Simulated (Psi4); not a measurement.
# CAM-B3LYP/def2-TZVPP run of CH3Cl (chloromethane)

Aim: the vertical ionisation energy of CH3Cl (chloromethane) at CAM-B3LYP/def2-TZVPP, from 2 runs. 

The results are computed with Psi4 1.11.

**The experiment to reproduce.**

From NIST CCCBDB, for the gas: vertical ionisation energy 11.29 eV; dipole moment 1.87 D.

The runs below are set against these values where they give the same quantity.

**1. The structure to begin with**

CH3Cl: 5 atoms, total charge 0, spin state singlet. SMILES: `CCl`. Geometry: relaxed at PBE0-D4/def2-TZVP.

Bond lengths: C1–Cl2 1.773 Å, C1–H3 1.087 Å, C1–H4 1.088 Å, C1–H5 1.088 Å. Angles: Cl2–C1–H3 108.7°, Cl2–C1–H4 108.7°, Cl2–C1–H5 108.6°, H3–C1–H4 110.3°, H3–C1–H5 110.3°, H4–C1–H5 110.3°.

**2. The energy at CAM-B3LYP/def2-TZVPP**

Contents of calc.dat:

```
memory 1.6 GB

molecule system {
  0 1
  C
  Cl 1 1.77297
  H 1 1.087452 2 108.65498
  H 1 1.087548 3 110.28018 2 118.98597
  H 1 1.087527 3 110.28189 4 122.03188
  symmetry c1
  no_reorient
  no_com
}

set {
  basis                def2-TZVPP
  puream               true
  e_convergence        1e-09
  d_convergence        1e-08
  scf_type             pk
  dft_radial_points    99
  dft_spherical_points 590
}

result, w = energy('cam-b3lyp', return_wfn=True)
oeprop(w, 'DIPOLE', 'MAYER_INDICES', 'WIBERG_LOWDIN_INDICES', title='CAM-B3LYP')
```

The run is started by

```bash
$ psi4 -i calc.dat -o calc.out -n 1
```

calc.out, cut to the lines that bear on the results:

```text
[...]
  Running in c1 symmetry.
[...]
  Nuclear repulsion =   51.538279347123733
[...]
  Multiplicity = 1
[...]
  Nalpha       = 13
  Nbeta        = 13
[...]
    Number of basis functions: 115
[...]
   @RKS iter   1:  -500.03155139616030   -2.66341e-01   4.18292e-03 DIIS/ADIIS
[...]
   @RKS iter  10:  -500.12791407664446   -3.46745e-12   2.34143e-09 DIIS
[...]
    Orbital Energies [Eh]
    ---------------------
    Doubly Occupied:
       1A   -101.582454     2A    -10.300395     3A     -9.515982
       4A     -7.278758     5A     -7.269662     6A     -7.269661
       7A     -0.936659     8A     -0.755294     9A     -0.521564
      10A     -0.521540    11A     -0.478257    12A     -0.361481
      13A     -0.361476
[...]
  @RKS Final Energy:  -500.12791407664446
   => Energetics <=
    Nuclear Repulsion Energy =             51.5382793471237335
    One-Electron Energy =                -790.8889563027021268
    Two-Electron Energy =                 265.5221282279443358
    DFT Exchange-Correlation Energy =     -26.2993653490104222
    Empirical Dispersion Energy =           0.0000000000000000
    VV10 Nonlocal Energy =                  0.0000000000000000
    Total Energy =                       -500.1279140766444584
[...]
 Multipole Moments:
 ------------------------------------------------------------------------------------
     Multipole            Electronic (a.u.)      Nuclear  (a.u.)        Total (a.u.)
 ------------------------------------------------------------------------------------
 L = 1.  Multiply by 2.5417464519 to convert [e a0] to [Debye]
 Dipole X            :         -0.0000002            0.0000053            0.0000051
 Dipole Y            :          0.0001950           -0.0002127           -0.0000177
 Dipole Z            :          4.1614998           -4.9138213           -0.7523215
 Magnitude           :                                                    0.7523215
[...]
```

Run time: 14 s. Hardware: 1 thread of Intel Xeon 6975P-C (Granite Rapids), shared host; peak memory 0.83 GiB.

**3. The doublet cation: energy and gradient at UCAM-B3LYP/def2-TZVPP**

Contents of job.json:

```json
{
  "schema_name": "qcschema_input",
  "schema_version": 1,
  "molecule": {
    "schema_name": "qcschema_molecule",
    "schema_version": 2,
    "symbols": ["C", "Cl", "H", "H", "H"],
    "geometry": [-0.22846789, 0.01889726, 0.09694295, 2.77676357, -0.54953236, -1.27084082, -0.538194, -1.35191007, 1.59625166, -1.66295899, -0.18349241, -1.36079178, -0.25284536, 1.92695373, 0.86001436],
    "molecular_charge": 1,
    "molecular_multiplicity": 2,
    "fix_symmetry": "c1",
    "fix_com": true,
    "fix_orientation": true
  },
  "driver": "gradient",
  "model": {
    "method": "cam-b3lyp",
    "basis": "def2-TZVPP"
  },
  "keywords": {
    "reference": "uks",
    "puream": true,
    "e_convergence": 1e-09,
    "d_convergence": 1e-08,
    "scf_type": "pk",
    "dft_radial_points": 99,
    "dft_spherical_points": 590,
    "maxiter": 200,
    "scf_properties": ["QUADRUPOLE", "WIBERG_LOWDIN_INDICES", "DIPOLE"]
  }
}
```

The run is started by

```bash
$ psi4 --qcschema job.json -n 1 --memory 1600MB
```

stdout, cut to the lines that bear on the results:

```text
[...]
  Running in c1 symmetry.
[...]
  Nuclear repulsion =   51.538287124093046
[...]
  Multiplicity = 2
[...]
  Nalpha       = 13
  Nbeta        = 12
[...]
    Number of basis functions: 115
[...]
   @UKS iter   1:  -499.60933983475303    1.55869e-01   4.04595e-03 ADIIS/DIIS
[...]
   @UKS iter  41:  -499.71247916373869    3.97904e-13   4.67147e-09 DIIS
[...]
   @S^2 Observed:                7.540522631E-01
[...]
  @UKS Final Energy:  -499.71247916373869
   => Energetics <=
    Nuclear Repulsion Energy =             51.5382871240930456
    One-Electron Energy =                -782.1537815329738805
    Two-Electron Energy =                 256.9872225103443384
    DFT Exchange-Correlation Energy =     -26.0842072652021599
    Empirical Dispersion Energy =           0.0000000000000000
    VV10 Nonlocal Energy =                  0.0000000000000000
    Total Energy =                       -499.7124791637386920
[...]
 Multipole Moments:
 ------------------------------------------------------------------------------------
     Multipole            Electronic (a.u.)      Nuclear  (a.u.)        Total (a.u.)
 ------------------------------------------------------------------------------------
 L = 1.  Multiply by 2.5417464519 to convert [e a0] to [Debye]
 Dipole X            :        -42.2959401           43.3801750            1.0842349
 Dipole Y            :          8.6403998           -8.8371153           -0.1967155
 Dipole Z            :         19.3957698          -19.9271620           -0.5313922
 Magnitude           :                                                    1.2233724
 L = 2.  Multiply by 1.3450342976 to convert [e a0^2] to [Debye ang]
 Quadrupole XX       :       -141.9298580          134.5092723           -7.4205857
 Quadrupole XY       :         24.7663187          -25.4210600           -0.6547413
[...]
  -Total Gradient:
     Atom            X                  Y                   Z
    ------   -----------------  -----------------  -----------------
       1       -0.005803451052     0.019327565069    -0.014562192973
       2        0.011831408763    -0.004820454163    -0.002942102876
       3       -0.003698034034     0.000656465708     0.001687719412
       4        0.000706155078    -0.004771845321     0.010866626462
       5       -0.003035750252    -0.010391746673     0.004949788417
[...]
```

The result, in JSON:

```text
{
 "driver": "gradient",
 "model": {
  "method": "cam-b3lyp",
  "basis": "def2-TZVPP"
 },
 "success": true,
 "return_result": [-0.005803451051512823, 0.019327565069461913, -0.014562192972894709, 0.01183140876337585, -0.004820454163360535, -0.0029421028763633034, -0.0036980340335662568, 0.0006564657077968161, 0.0016877194119087613, 0.0007061550778591219, -0.004771845321424186, 0.010866626461941073, -0.0030357502518932934, -0.010391746672786611, 0.004949788416537856],
 "properties": {
  "calcinfo_nbasis": 115,
  "calcinfo_nmo": 115,
  "calcinfo_nalpha": 13,
  "calcinfo_nbeta": 12,
  "calcinfo_natom": 5,
  "nuclear_repulsion_energy": 51.538287124093046,
  "return_energy": -499.7124791637387,
  "return_gradient": [-0.005803451051512823, 0.019327565069461913, -0.014562192972894709, 0.01183140876337585, -0.004820454163360535, -0.0029421028763633034, -0.0036980340335662568, 0.0006564657077968161, 0.0016877194119087613, 0.0007061550778591219, -0.004771845321424186, 0.010866626461941073, -0.0030357502518932934, -0.010391746672786611, 0.004949788416537856],
  "scf_one_electron_energy": -782.1537815329739,
  "scf_two_electron_energy": 256.98722251034434,
  "scf_xc_energy": -26.08420726520216,
  "scf_dipole_moment": [1.0842348733454017, -0.19671548844091902, -0.5313922209747339],
  "scf_total_energy": -499.7124791637387,
  "scf_total_gradient": [-0.005803451051512823, 0.019327565069461913, -0.014562192972894709, 0.01183140876337585, -0.004820454163360535, -0.0029421028763633034, -0.0036980340335662568, 0.0006564657077968161, 0.0016877194119087613, 0.0007061550778591219, -0.004771845321424186, 0.010866626461941073, -0.0030357502518932934, -0.010391746672786611, 0.004949788416537856],
  "scf_iterations": 41
 }
}
```

It took 82 s on 1 thread of Intel Xeon 6975P-C (Granite Rapids), shared host; peak memory 0.85 GiB.

**4. Outcome**

Level: CAM-B3LYP/def2-TZVPP.

```
                                          quantity          value
                       singlet CH3Cl: total energy  -500.12791 Eh
                      singlet CH3Cl: dipole moment         1.91 D
                        singlet CH3Cl: HOMO energy       -9.84 eV
                        singlet CH3Cl: LUMO energy        1.85 eV
                      singlet CH3Cl: HOMO–LUMO gap       11.68 eV
                      doublet cation: total energy  -499.71248 Eh
doublet cation: HOMO energy (highest over α and β)      -18.29 eV
 doublet cation: LUMO energy (lowest over α and β)      -12.78 eV
                              doublet cation: ⟨S²⟩          0.754
          doublet cation: largest force on an atom     1.280 eV/Å
vertical ionisation energy (to the doublet cation)      11.305 eV
```

Removing an electron at fixed nuclei costs 11.30 eV (1091 kJ/mol). The negative HOMO energy of the first species, 9.84 eV, lies 1.47 eV below that difference. The measured vertical value is 11.29 eV (NIST CCCBDB): this level is 0.01 eV (0.1 %) too high. At CAM-B3LYP/def2-TZVPP: The measured dipole moment is 1.87 D (NIST CCCBDB); the computed value is 0.04 D (2.3 %) too high.
